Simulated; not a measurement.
Property card for CsBr

CsBr:
```yaml
crystal:
  lattice:
    - [4.32371, 0.00000, 0.00000]
    - [0.00000, 4.32371, 0.00000]
    - [0.00000, 0.00000, 4.32371]
  atoms:
    - { symbol: Cs, position: [0.00000, 0.00000, 0.00000] }
    - { symbol: Br, position: [0.50000, 0.50000, 0.50000] }
```

Space group Pm-3m (No. 221), CsCl type; conventional cell a = b = c = 4.3237 Å, α = β = γ = 90.00°.

Method: r²SCAN (plane waves, PAW). Geometry: relaxed at this level of theory. Other levels are named where they apply.

Cell and energy:

```json
{
 "volume_per_atom": "40.41 Å³",
 "density": "4.37 g/cm³",
 "Formation energy from the elements (no fitted shifts)": "-2.03 eV/atom"
}
```

Electronic structure:

```json
{
 "band_gap": "5.19 eV (smallest direct gap 5.19 eV)",
 "valence_band_maximum": "at M",
 "conduction_band_minimum": "at Γ",
 "electron_effective_mass": "0.32 mₑ (isotropic)",
 "Electron effective mass with spin–orbit coupling": "0.32 mₑ (isotropic)",
 "hole_effective_mass": "0.57, 4.1, 4.1 mₑ (principal values)",
 "Hole effective mass with spin–orbit coupling, band 1 of 2 at the edge": "4.1 along [100], 2.7 along [110], 2.3 along [111] (mₑ)",
 "Hole effective mass with spin–orbit coupling, band 2 of 2 at the edge": "0.66 along [100], 0.72 along [110], 0.75 along [111] (mₑ)",
 "HSE06 gap on the r²SCAN cell": "5.60 eV",
 "Gap with spin–orbit coupling": "5.02 eV"
}
```

Mechanics:

```json
{
  "Bulk modulus (Birch–Murnaghan fit)": "15.4 GPa",
  "Pressure derivative B′": "5.2"
}
```

Charges:

```json
{
  "bader_charges": "Cs +0.84, Br -0.84 e"
}
```

Measured values beside these (the calculation is for a static lattice, so differences also hold thermal and zero-point effects unless the basis says static lattice):

```tsv
quantity	measured	r²SCAN	basis and source
gap (eV)	7.30	5.19 (5.02 with spin–orbit coupling); HSE06 5.60	temperature not stated; as given in arXiv:cond-mat/9809176
ΔH_f (eV/atom)	-2.10	-2.03	room temperature; 298 K; as given in Amanda Wang, Ryan Kingsbury, Matthew McDermott et al., Scientific Reports (2021), doi:10.1038/s41598-021-94550-5
```

The cell was relaxed with r²SCAN under the symmetry of its start. The references are the lowest solids computed at this level, not always the standard phases. Scalar-relativistic: spin–orbit coupling is off unless named, which matters more the heavier the elements.

Potentials: the later of the program's two PAW sets.
